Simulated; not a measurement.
According to r²SCAN+D4 (plane waves, PAW), Pd in the fcc (Cu type) structure (Fm-3m) relaxes to a = 3.896 Å. Pd has 12 nearest neighbours from 2.76 Å (cuboctahedral).

Electronic character: metallic (no gap).

Measured, for comparison: a (Å) 3.876 [static lattice; 0 K; as given in Daniel Mejia-Rodriguez, S. B. Trickey, Physical review. B. (2018), arXiv:1807.09216] against 3.896. The calculation is for a static lattice.

Symmetry was held in the r²SCAN+D4 relaxation. No spin polarisation was allowed. The pairwise dispersion correction was not fitted to metals. Scalar-relativistic: spin–orbit coupling is off unless named, which matters more the heavier the elements.

Potentials: the later of the program's two PAW sets.
